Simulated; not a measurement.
P:
```
P
1.0
    1.65562    -5.08607     0.00000
    1.65562     5.08607     0.00000
    0.00000     0.00000     4.12040
P
4
Cartesian
  1.65562   1.08290   2.35178
  1.65562  -1.08290   1.76861
  1.65562  -4.00317   3.82881
  1.65562   4.00317   0.29158
```

Relaxed with LDA. Special points in fractions of this cell's reciprocal vectors: Γ (0.000, 0.000, 0.000); Y (-0.500, 0.500, 0.000); C0 (-0.276, 0.724, 0.000); Σ0 (0.276, 0.276, 0.000); Z (0.000, 0.000, 0.500); A0 (0.276, 0.276, 0.500); E0 (-0.276, 0.724, 0.500); T (-0.500, 0.500, 0.500); S (0.000, 0.500, 0.000); R (0.000, 0.500, 0.500).

Q: List the band energies nearest the Fermi level at these points for plane-wave PAW LDA.

A: In eV from the Fermi level; about four levels below and three above (degenerate sets whole), none deeper than 8.9 eV; points with the same levels are listed once.

| k | below | above |
|---|---|---|
| Γ | -4.06 -2.85 -2.63 -1.29 | 1.08 1.22 1.89 |
| Y | -4.36 -2.12 -1.83 -0.46 | 0.49 0.71 2.48 |
| C0 | -3.62 -3.10 -2.79 -2.02 | 0.53 0.61 1.27 |
| Z | -3.04 -3.04 -0.75 -0.75 | 1.51 1.51 2.20 2.20 |
| A0 | -4.68 -4.68 -2.12 -2.12 | 2.06 2.06 4.11 4.11 |
| T | -2.37 -2.37 -1.15 -1.15 | 1.30 1.30 2.79 2.79 |
| S | -3.14 -3.14 -2.58 -2.58 | 0.76 0.76 1.10 1.10 |
| R | -5.78 -5.78 -2.07 -2.07 | 1.56 1.56 4.92 4.92 |

Space group Cmce (black phosphorus). The cell was relaxed with LDA under the symmetry of its start. A crystal of weakly bound layers computed without a dispersion correction: the cell and the soft elastic constants depend strongly on that. The measured gap is 0.35 eV (temperature not stated; as given in arXiv:1807.05623), which this level misses.

Potentials: the later of the program's two PAW sets.
